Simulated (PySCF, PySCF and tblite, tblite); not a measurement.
**C₃H₆O: conformers and averaged spectra**

Which conformers does C₃H₆O (`CCC=O`) populate, and what do their averaged NMR parameters look like?

Programs: PySCF 2.14.0 with density-fitted response routines of our own, and tblite 0.8.0. All values are computed, except where a source is named. Atoms count from 0 throughout.

**What is known from experiment.**

Propanal, $\mathrm{C_3H_6O}$: measurements on the syn conformer, with gauche for comparison

Millimetre and submillimetre spectroscopy of commercial propanal vapour at about 2 Pa gives the rotational constants of both conformers. For syn, the lower in energy, the vibrational ground state has $A = 16669.62642 \pm 0.00015$, $B = 5893.503711 \pm 0.000049$ and $C = 4598.982111 \pm 0.000048$ MHz, in Watson's A reduction and with one-standard-deviation uncertainties [1]. For gauche, the constants are $A = 26250.664 \pm 0.015$, $B = 4314.9205 \pm 0.0012$ and $C = 4148.0185 \pm 0.0012$ MHz; these are means over the two ground-state substates, fitted in the S reduction [1]. Zero-point motion separates all these constants from those of a static equilibrium geometry by far more than the fit uncertainties, typically by something of the order of 1%.

Stark-effect measurements, quoted from earlier work, give syn dipole components of 1.71 D along the $a$ axis and 1.85 D along $b$; the $c$ component vanishes by the $C_S$ symmetry [1]. The $a$ component of gauche, also an earlier result, is $2.645 \pm 0.005$ D [1]. Each component refers to the principal axes of its own conformer, so the two $a$ values are not rival measurements of one quantity.

Far-infrared spectroscopy, again earlier work, places the first excited aldehyde torsion of syn $135.1\ \mathrm{cm^{-1}}$ above the ground state, and the first excited methyl torsion at $219.9\ \mathrm{cm^{-1}}$ [1]. The methyl-torsion assignments of syn and gauche were interchanged between one earlier study and another [1].

Reflection-absorption infrared spectroscopy of propanal ice exposed to hydrogen atoms at 10 K, followed through an annealing series, shows a band at $860\ \mathrm{cm^{-1}}$ assigned to the $\mathrm{CH_3}$ rocking mode of propanal [2]. This value belongs to the condensed phase, not to the free molecule.

Sources

[1] "Millimeter and Submillimeter Wave Spectroscopy of Propanal" (2017, arXiv:1707.02148)
[2] "Formation of interstellar propanal and 1-propanol ice: a pathway involving solid-state CO hydrogenation" (2019, arXiv:1905.07801)

The runs below aren't set against these values.

## 1. The molecule as given

10 atoms, charge 0, multiplicity 1; geometry from: MMFF94s geometry.

Bonds of the start (Å): C0–C1 1.53, C0–H4 1.10, C0–H5 1.08, C0–H6 1.10, C1–C2 1.49, C1–H7 1.09, C1–H8 1.11, C2–H9 1.11, C2–O3 1.22.

## 2. GFN2-xTB relaxation, conformer 1

Job settings and geometry (Å):

```
{"job": {"xc": "GFN2-xTB", "basis": "xTB", "kind": "relax"}, "charge": 0, "multiplicity": 1}
C      1.057300    -0.380100    -0.302400
C     -0.007300     0.542500     0.284500
C     -1.367100    -0.043100     0.089900
O     -2.185000    -0.192500     0.987400
H      1.011600    -1.370600     0.169200
H      2.044200     0.037700    -0.150800
H      0.893600    -0.504900    -1.381400
H      0.035900     1.525000    -0.182600
H      0.176900     0.667500     1.367800
H     -1.651300    -0.276800    -0.952500
```

Started as:

```
$ OMP_NUM_THREADS=1 python ens_run.py task.json out
```

One launch serves the whole session.

Log:

```text
step      E/eV     max force
  0    -367.85400    2.068
  1    -367.85766    2.542
  2    -367.89439    0.356
  3    -367.89690    0.214
  4    -367.89964    0.099
  5    -367.90008    0.080
  6    -367.90108    0.083
  7    -367.90144    0.052
  8    -367.90175    0.046
  9    -367.90195    0.043
 10    -367.90219    0.051
 11    -367.90240    0.044
 12    -367.90256    0.030
 13    -367.90256    0.030
 14    -367.90261    0.026
 15    -367.90269    0.038
 16    -367.90273    0.028
 17    -367.90278    0.043
 18    -367.90291    0.053
 19    -367.90299    0.038
 20    -367.90312    0.039
 21    -367.90325    0.039
 22    -367.90340    0.048
 23    -367.90358    0.044
 24    -367.90376    0.042
 25    -367.90391    0.042
 26    -367.90402    0.036
 27    -367.90412    0.032
 28    -367.90424    0.033
 29    -367.90438    0.038
 30    -367.90451    0.034
 31    -367.90463    0.034
 32    -367.90474    0.038
 33    -367.90485    0.033
 34    -367.90497    0.029
 35    -367.90508    0.026
 36    -367.90518    0.026
 37    -367.90526    0.029
 38    -367.90535    0.031
 39    -367.90544    0.030
 40    -367.90555    0.028
 41    -367.90565    0.030
 42    -367.90571    0.036
 43    -367.90574    0.016
 44    -367.90578    0.025
 45    -367.90580    0.012
 46    -367.90582    0.017
 47    -367.90583    0.023
 48    -367.90584    0.018
 49    -367.90585    0.009
 50    -367.90586    0.008
 51    -367.90587    0.015
 52    -367.90588    0.019
 53    -367.90589    0.014
 54    -367.90590    0.009
 55    -367.90591    0.015
 56    -367.90594    0.033
 57    -367.90598    0.049
 58    -367.90603    0.048
 59    -367.90608    0.025
 60    -367.90610    0.015
 61    -367.90612    0.018
 62    -367.90614    0.026
 63    -367.90615    0.018
 64    -367.90616    0.006
 65    -367.90616    0.006
 66    -367.90616    0.008
 67    -367.90616    0.010
 68    -367.90616    0.004
```

Gain 0.052 eV; displacement 0.10 Å root mean square.

GFN2-xTB relaxation, conformer 2:

Job settings and geometry (Å):

```
{"job": {"xc": "GFN2-xTB", "basis": "xTB", "kind": "relax"}, "charge": 0, "multiplicity": 1}
C     -1.047200    -0.254700    -0.429900
C      0.097900    -0.213800     0.538900
C      1.299700     0.543400     0.022500
O      1.337100     1.098900    -1.087300
H     -1.405600     0.758400    -0.653000
H     -1.899500    -0.815400    -0.010500
H     -0.761600    -0.724700    -1.374200
H      0.441000    -1.232300     0.777300
H     -0.204200     0.251900     1.486200
H      2.151300     0.592800     0.707400
```

Log:

```text
step      E/eV     max force
  0    -367.81245    3.103
  1    -367.81998    4.170
  2    -367.90126    0.559
  3    -367.90378    0.125
  4    -367.90461    0.112
  5    -367.90517    0.123
  6    -367.90553    0.082
  7    -367.90576    0.051
  8    -367.90594    0.066
  9    -367.90602    0.035
 10    -367.90602    0.035
 11    -367.90603    0.042
 12    -367.90605    0.013
 13    -367.90607    0.010
 14    -367.90607    0.009
 15    -367.90608    0.004
 16    -367.90608    0.004
 17    -367.90608    0.006
 18    -367.90608    0.003
```

Relaxing gained 0.094 eV and moved the atoms by 0.02 Å on average (rms).

## 3. DFT optimisation, start 1: PBE0-D3(BJ)/def2-SVP

Job settings and geometry (Å):

```
{"job": {"kind": "geom", "xc": "PBE0", "basis": "def2-SVP", "d3": "d3bj", "grid": 1, "maxiter": 40}, "charge": 0, "multiplicity": 1}
C      1.056651    -0.373662    -0.325898
C     -0.003183     0.508216     0.325868
C     -1.389206    -0.024265     0.110942
O     -2.269147    -0.026493     0.923874
H      1.058109    -1.363272     0.124800
H      2.042940     0.064029    -0.195573
H      0.865262    -0.480303    -1.391448
H      0.021403     1.503756    -0.128938
H      0.179823     0.622753     1.395451
H     -1.553769    -0.426104    -0.909851
```

Log:

```text
step      E/eV     max force
  0     -5245.75174   0.6364
  1     -5245.77276   0.6296
  2     -5245.77254   0.3058
  3     -5245.77589   0.1426
  4     -5245.77647   0.0384
  5     -5245.77670   0.0507
  6     -5245.77669   0.0032
```

It took 12 s on 1 thread of Arm Neoverse V2, shared host; peak memory 0.34 GiB.

The energy fell by 0.025 eV, and the atoms moved 0.04 Å (root mean square).

## 4. DFT optimisation, start 2: PBE0-D3(BJ)/def2-SVP

Job settings and geometry (Å):

```
{"job": {"kind": "geom", "xc": "PBE0", "basis": "def2-SVP", "d3": "d3bj", "grid": 1, "maxiter": 40}, "charge": 0, "multiplicity": 1}
C     -1.064393    -0.253506    -0.434231
C      0.105067    -0.213650     0.539344
C      1.280281     0.550818     0.003381
O      1.232594     1.449320    -0.786616
H     -1.399725     0.756157    -0.656857
H     -1.894380    -0.815639    -0.014288
H     -0.758597    -0.720158    -1.367096
H      0.450623    -1.223529     0.778682
H     -0.187600     0.252748     1.484511
H      2.250731     0.202833     0.415711
```

Log:

```text
step      E/eV     max force
  0     -5245.77555   0.8417
  1     -5245.82541   0.2830
  2     -5245.82652   1.1806
  3     -5245.78196   0.8723
  4     -5245.83972   0.1875
  5     -5245.84290   0.1406
  6     -5245.84748   0.3972
  7     -5245.84974   0.1307
  8     -5245.85192   0.2266
  9     -5245.85285   0.1296
 10     -5245.85293   0.1621
 11     -5245.85294   0.1106
 12     -5245.85322   0.0130
```

It took 23 s on 1 thread of Arm Neoverse V2, shared host; peak memory 0.34 GiB.

Relaxing gained 0.078 eV and moved the atoms by 0.20 Å on average (rms).

## 5. Shieldings, conformer 1: wB97X-D/pcSseg-1 in chloroform

Job settings and geometry (Å):

```
{"job": {"xc": "wB97X-D", "basis": "pcSseg-1", "solvent": "chloroform", "kind": "nmr", "pop": true}, "charge": 0, "multiplicity": 1}
C      1.064488    -0.376830    -0.317889
C     -0.002414     0.500716     0.321561
C     -1.398590    -0.016567     0.107604
O     -2.255863    -0.056587     0.947208
H      1.094869    -1.374854     0.145494
H      2.061992     0.072133    -0.209613
H      0.878494    -0.514399    -1.395088
H      0.023869     1.508925    -0.133522
H      0.148695     0.632596     1.403723
H     -1.606656    -0.370479    -0.940249
```

Log:

```text
coarse grid: 8064 points
cycle   1  E = -192.9085108069  dE =  4.582e-01  |g| = 7.791e-01  |ddm| = 2.557e+00
cycle   2  E = -192.7935507244  dE =  1.150e-01  |g| = 1.159e+00  |ddm| = 1.194e+00
cycle   3  E = -193.0274321434  dE = -2.339e-01  |g| = 4.235e-02  |ddm| = 7.376e-01
cycle   4  E = -193.0278280335  dE = -3.959e-04  |g| = 2.605e-02  |ddm| = 4.712e-02
cycle   5  E = -193.0279913479  dE = -1.633e-04  |g| = 5.572e-03  |ddm| = 2.372e-02
cycle   6  E = -193.0280011998  dE = -9.852e-06  |g| = 1.408e-03  |ddm| = 8.535e-03
final grid: 77064 points
cycle   7  E = -193.0637718619  dE = -1.119e-04  |g| = 2.753e-03  |ddm| = 3.016e-02
cycle   8  E = -193.0637741538  dE = -2.292e-06  |g| = 1.729e-03  |ddm| = 5.887e-03
cycle   9  E = -193.0637747311  dE = -5.774e-07  |g| = 7.189e-04  |ddm| = 2.033e-03
cycle  10  E = -193.0637748506  dE = -1.194e-07  |g| = 3.729e-04  |ddm| = 8.571e-04
cycle  11  E = -193.0637748768  dE = -2.622e-08  |g| = 4.010e-05  |ddm| = 3.492e-04
cycle  12  E = -193.0637748782  dE = -1.448e-09  |g| = 1.066e-05  |ddm| = 1.783e-04
cycle  13  E = -193.0637748783  dE = -6.884e-11  |g| = 4.416e-06  |ddm| = 2.397e-05
converged SCF energy = -193.0637748783

GIAO shielding tensors (ppm)
atom      isotropic    diamagn.    paramagn.     s11        s22        s33       span
  0 C      176.057     247.655     -71.598    171.164    173.285    183.721     12.557
  1 C      143.646     250.309    -106.663    121.852    134.482    174.605     52.752
  2 C      -29.105     249.339    -278.443   -121.250    -52.083     86.019    207.269
  3 O     -330.365     399.108    -729.473   -919.549   -417.922    346.375   1265.924
  4 H       30.350      29.665       0.685     26.152     28.209     36.689     10.537
  5 H       30.047      28.903       1.145     26.171     27.622     36.349     10.179
  6 H       29.859      29.763       0.096     26.130     27.591     35.856      9.725
  7 H       29.165      29.743      -0.578     25.644     28.000     33.852      8.208
  8 H       29.326      30.653      -1.327     25.926     28.743     33.308      7.382
  9 H       21.776      28.467      -6.691     19.699     20.495     25.133      5.434
```

Wall time 6.1 s (1 thread of Arm Neoverse V2, shared host); peak memory 0.48 GiB.

This run: HOMO -9.35 eV, LUMO 1.29 eV; dipole 3.49 D.

## 6. Single-point energy, conformer 1: PBE0/def2-TZVP in chloroform

The job, as its differences from that of step 5:

```diff
@@ -1,2 +1,2 @@
-{"job": {"xc": "wB97X-D", "basis": "pcSseg-1", "solvent": "chloroform", "kind": "nmr", "pop": true}, "charge": 0, "multiplicity": 1}
+{"job": {"xc": "PBE0", "basis": "def2-TZVP", "solvent": "chloroform", "kind": "sp"}, "charge": 0, "multiplicity": 1}
 C      1.064488    -0.376830    -0.317889
```

Log:

```text
coarse grid: 8064 points
cycle   1  E = -192.8943350076  dE =  3.562e-01  |g| = 7.425e-01  |ddm| = 2.183e+00
cycle   2  E = -192.6099407047  dE =  2.844e-01  |g| = 1.438e+00  |ddm| = 2.816e+00
cycle   3  E = -192.9985758227  dE = -3.886e-01  |g| = 1.212e-01  |ddm| = 2.259e+00
cycle   4  E = -193.0016582855  dE = -3.082e-03  |g| = 4.903e-02  |ddm| = 1.059e-01
cycle   5  E = -193.0022169994  dE = -5.587e-04  |g| = 6.793e-03  |ddm| = 3.362e-02
cycle   6  E = -193.0022259866  dE = -8.987e-06  |g| = 2.408e-03  |ddm| = 5.004e-03
final grid: 77064 points
cycle   7  E = -192.9954494953  dE = -2.257e-05  |g| = 1.205e-02  |ddm| = 3.465e-02
cycle   8  E = -192.9953853007  dE =  6.419e-05  |g| = 2.221e-02  |ddm| = 2.408e-02
cycle   9  E = -192.9954764992  dE = -9.120e-05  |g| = 1.759e-03  |ddm| = 1.713e-02
cycle  10  E = -192.9954771469  dE = -6.476e-07  |g| = 1.839e-04  |ddm| = 1.144e-03
cycle  11  E = -192.9954771552  dE = -8.328e-09  |g| = 2.947e-05  |ddm| = 1.564e-04
cycle  12  E = -192.9954771554  dE = -2.007e-10  |g| = 7.302e-06  |ddm| = 4.222e-05
converged SCF energy = -192.9954771554
```

Wall time 4 s (1 thread of Arm Neoverse V2, shared host); peak memory 0.69 GiB.

Key values: HOMO -7.43 eV, LUMO -0.68 eV; dipole 3.47 D.

## 7. Shieldings, conformer 2: wB97X-D/pcSseg-1 in chloroform

Job settings and geometry (Å):

```
{"job": {"xc": "wB97X-D", "basis": "pcSseg-1", "solvent": "chloroform", "kind": "nmr", "pop": false}, "charge": 0, "multiplicity": 1}
C     -1.084364    -0.216662    -0.416890
C      0.117940    -0.251308     0.504255
C      1.294407     0.539237     0.006223
O      1.321770     1.145425    -1.030918
H     -1.438029     0.814108    -0.561990
H     -1.913557    -0.812418    -0.010075
H     -0.829066    -0.611728    -1.410502
H      0.478336    -1.282524     0.679770
H     -0.119988     0.129847     1.515136
H      2.187152     0.531417     0.687530
```

Log:

```text
coarse grid: 8064 points
cycle   1  E = -192.9098609774  dE =  4.696e-01  |g| = 7.815e-01  |ddm| = 2.570e+00
cycle   2  E = -192.7930380793  dE =  1.168e-01  |g| = 1.165e+00  |ddm| = 1.334e+00
cycle   3  E = -193.0301498498  dE = -2.371e-01  |g| = 4.105e-02  |ddm| = 8.377e-01
cycle   4  E = -193.0305275719  dE = -3.777e-04  |g| = 2.552e-02  |ddm| = 4.695e-02
cycle   5  E = -193.0306833025  dE = -1.557e-04  |g| = 5.593e-03  |ddm| = 2.427e-02
cycle   6  E = -193.0306934017  dE = -1.010e-05  |g| = 1.347e-03  |ddm| = 9.405e-03
cycle   7  E = -193.0306942822  dE = -8.804e-07  |g| = 3.547e-04  |ddm| = 4.274e-03
final grid: 77064 points
cycle   8  E = -193.0661650030  dE = -1.108e-04  |g| = 2.749e-03  |ddm| = 2.986e-02
cycle   9  E = -193.0661669005  dE = -1.897e-06  |g| = 1.692e-03  |ddm| = 6.332e-03
cycle  10  E = -193.0661674124  dE = -5.119e-07  |g| = 7.770e-04  |ddm| = 1.293e-03
cycle  11  E = -193.0661675165  dE = -1.041e-07  |g| = 2.971e-04  |ddm| = 1.117e-03
cycle  12  E = -193.0661675358  dE = -1.932e-08  |g| = 4.179e-05  |ddm| = 2.341e-04
cycle  13  E = -193.0661675366  dE = -8.152e-10  |g| = 6.900e-06  |ddm| = 1.364e-04
converged SCF energy = -193.0661675366

GIAO shielding tensors (ppm)
atom      isotropic    diamagn.    paramagn.     s11        s22        s33       span
  0 C      177.774     247.100     -69.326    174.230    177.027    182.066      7.836
  1 C      143.203     252.498    -109.294    112.106    140.188    177.317     65.211
  2 C      -26.979     247.738    -274.716   -125.769    -51.463     96.296    222.064
  3 O     -315.785     402.320    -718.105   -916.239   -420.922    389.805   1306.044
  4 H       30.335      30.028       0.307     26.698     27.842     36.465      9.766
  5 H       30.488      29.091       1.397     26.063     28.341     37.060     10.997
  6 H       30.300      30.031       0.270     26.636     27.854     36.411      9.775
  7 H       28.883      30.386      -1.503     25.428     27.834     33.387      7.959
  8 H       28.865      30.423      -1.558     25.389     27.831     33.374      7.985
  9 H       21.558      27.275      -5.717     19.812     19.834     25.027      5.215
```

Wall time 5.1 s (1 thread of Arm Neoverse V2, shared host); peak memory 0.5 GiB.

This run: HOMO -9.39 eV, LUMO 1.44 eV; dipole 3.36 D.

## 8. Single-point energy, conformer 2: PBE0/def2-TZVP in chloroform

The job, as its differences from that of step 7:

```diff
@@ -1,2 +1,2 @@
-{"job": {"xc": "wB97X-D", "basis": "pcSseg-1", "solvent": "chloroform", "kind": "nmr", "pop": false}, "charge": 0, "multiplicity": 1}
+{"job": {"xc": "PBE0", "basis": "def2-TZVP", "solvent": "chloroform", "kind": "sp"}, "charge": 0, "multiplicity": 1}
 C     -1.084364    -0.216662    -0.416890
```

Log:

```text
coarse grid: 8064 points
cycle   1  E = -192.8938253989  dE =  3.673e-01  |g| = 7.492e-01  |ddm| = 2.195e+00
cycle   2  E = -192.5957680984  dE =  2.981e-01  |g| = 1.460e+00  |ddm| = 3.309e+00
cycle   3  E = -193.0012370802  dE = -4.055e-01  |g| = 1.163e-01  |ddm| = 2.731e+00
cycle   4  E = -193.0039570591  dE = -2.720e-03  |g| = 5.117e-02  |ddm| = 1.034e-01
cycle   5  E = -193.0045633650  dE = -6.063e-04  |g| = 6.532e-03  |ddm| = 3.485e-02
cycle   6  E = -193.0045717960  dE = -8.431e-06  |g| = 2.105e-03  |ddm| = 4.736e-03
final grid: 77064 points
cycle   7  E = -192.9971009304  dE = -2.427e-05  |g| = 1.175e-02  |ddm| = 3.966e-02
cycle   8  E = -192.9970413234  dE =  5.961e-05  |g| = 2.157e-02  |ddm| = 2.620e-02
cycle   9  E = -192.9971264886  dE = -8.517e-05  |g| = 1.704e-03  |ddm| = 1.852e-02
cycle  10  E = -192.9971271097  dE = -6.211e-07  |g| = 1.669e-04  |ddm| = 1.175e-03
cycle  11  E = -192.9971271166  dE = -6.836e-09  |g| = 2.890e-05  |ddm| = 1.474e-04
cycle  12  E = -192.9971271168  dE = -1.726e-10  |g| = 8.496e-06  |ddm| = 3.161e-05
converged SCF energy = -192.9971271168
```

It took 4 s on 1 thread of Arm Neoverse V2, shared host; peak memory 0.69 GiB.

This run: HOMO -7.45 eV, LUMO -0.53 eV; dipole 3.33 D.

## 9. Couplings, conformer 1: B3LYP/pcJ-1

Job settings and geometry (Å):

```
{"job": {"xc": "B3LYP", "basis": "pcJ-1", "kind": "j"}, "charge": 0, "multiplicity": 1}
C      1.064488    -0.376830    -0.317889
C     -0.002414     0.500716     0.321561
C     -1.398590    -0.016567     0.107604
O     -2.255863    -0.056587     0.947208
H      1.094869    -1.374854     0.145494
H      2.061992     0.072133    -0.209613
H      0.878494    -0.514399    -1.395088
H      0.023869     1.508925    -0.133522
H      0.148695     0.632596     1.403723
H     -1.606656    -0.370479    -0.940249
```

Log:

```text
coarse grid: 8064 points
cycle   1  E = -192.9822624974  dE =  3.448e-01  |g| = 8.170e-01  |ddm| = 2.355e+00
cycle   2  E = -192.4859041990  dE =  4.964e-01  |g| = 1.788e+00  |ddm| = 2.388e+00
cycle   3  E = -193.1066633602  dE = -6.208e-01  |g| = 1.700e-01  |ddm| = 1.926e+00
cycle   4  E = -193.1123580997  dE = -5.695e-03  |g| = 8.127e-02  |ddm| = 1.739e-01
cycle   5  E = -193.1138738216  dE = -1.516e-03  |g| = 1.079e-02  |ddm| = 5.833e-02
cycle   6  E = -193.1138963518  dE = -2.253e-05  |g| = 3.667e-03  |ddm| = 8.194e-03
cycle   7  E = -193.1138991713  dE = -2.820e-06  |g| = 7.577e-04  |ddm| = 4.116e-03
final grid: 77064 points
cycle   8  E = -193.1570787049  dE = -8.705e-05  |g| = 6.427e-03  |ddm| = 1.199e-02
cycle   9  E = -193.1570591245  dE =  1.958e-05  |g| = 1.185e-02  |ddm| = 1.080e-02
cycle  10  E = -193.1570860988  dE = -2.697e-05  |g| = 1.793e-03  |ddm| = 8.112e-03
cycle  11  E = -193.1570866736  dE = -5.748e-07  |g| = 4.622e-04  |ddm| = 1.557e-03
cycle  12  E = -193.1570867204  dE = -4.683e-08  |g| = 7.126e-05  |ddm| = 3.273e-04
cycle  13  E = -193.1570867216  dE = -1.153e-09  |g| = 1.344e-05  |ddm| = 7.351e-05
cycle  14  E = -193.1570867216  dE = -4.161e-11  |g| = 2.758e-06  |ddm| = 1.218e-05
converged SCF energy = -193.1570867216

Indirect spin-spin couplings (Hz)
  i      j    bonds     total        FC       PSO       DSO        SD
  0 C    1 C    1     36.901    36.964    -0.228     0.165         -
  0 C    2 C    2      0.159     0.319    -0.180     0.021         -
  0 C    3 O    3     -1.096    -1.100    -0.046     0.050         -
  0 C    4 H    1    134.158   132.402     1.193     0.562         -
  0 C    5 H    1    136.992   135.261     1.190     0.541         -
  0 C    6 H    1    131.475   129.667     1.239     0.569         -
  0 C    7 H    2     -6.255    -6.284     0.265    -0.236         -
  0 C    8 H    2     -1.552    -1.583     0.302    -0.271         -
  0 C    9 H    3      1.585     1.559     0.005     0.020         -
  1 C    2 C    1     41.980    43.919    -2.171     0.232         -
  1 C    3 O    2     -0.089    -2.285     2.148     0.049         -
  1 C    4 H    2     -3.025    -3.048     0.232    -0.210         -
  1 C    5 H    2     -2.988    -3.018     0.250    -0.219         -
  1 C    6 H    2     -4.075    -4.150     0.292    -0.217         -
  1 C    7 H    1    127.294   125.319     1.170     0.804         -
  1 C    8 H    1    139.021   137.411     0.798     0.812         -
  1 C    9 H    2     29.016    29.315    -0.083    -0.216         -
  2 C    3 O    1     34.074    12.942    21.171    -0.039         -
  2 C    4 H    3      2.095     2.066    -0.035     0.064         -
  2 C    5 H    3     15.420    15.426     0.372    -0.378         -
  2 C    6 H    3      4.479     4.647    -0.275     0.107         -
  2 C    7 H    2     -6.727    -6.743     0.004     0.011         -
  2 C    8 H    2     -6.476    -6.073    -0.320    -0.083         -
  2 C    9 H    1    170.005   170.080    -1.064     0.988         -
  3 O    5 H    4     -0.384    -0.435    -0.168     0.219         -
  3 O    6 H    4      0.541     0.162     0.182     0.197         -
  3 O    7 H    3     -2.362    -2.616     0.019     0.235         -
  3 O    8 H    3     -1.634    -2.300     0.618     0.047         -
  3 O    9 H    2     -3.997    -7.499     3.092     0.410         -
  4 H    5 H    2    -14.434   -14.482     2.724    -2.676         -
  4 H    6 H    2    -13.725   -13.792     2.653    -2.585         -
  4 H    7 H    3     18.261    18.351     2.797    -2.887         -
  4 H    8 H    3      4.854     4.967     0.517    -0.630         -
  4 H    9 H    4     -0.167    -0.098     0.281    -0.350         -
  5 H    6 H    2    -15.080   -15.141     2.706    -2.646         -
  5 H    7 H    3      6.801     6.915     0.428    -0.542         -
  5 H    8 H    3      2.744     2.868     0.612    -0.737         -
  5 H    9 H    4     -0.428    -0.376     1.479    -1.531         -
  6 H    7 H    3      3.671     3.767     0.566    -0.662         -
  6 H    8 H    3     17.042    17.129     2.788    -2.875         -
  7 H    8 H    2    -17.056   -17.195     2.282    -2.143         -
  7 H    9 H    3     -0.126    -0.050     0.815    -0.892         -
  8 H    9 H    3      7.229     7.391     2.693    -2.854         -
```

Wall time 8.4 s (1 thread of Arm Neoverse V2, shared host); peak memory 0.77 GiB.

In short: HOMO -7.14 eV, LUMO -0.93 eV; dipole 2.86 D.

(Part 1 of 2 ends here.)
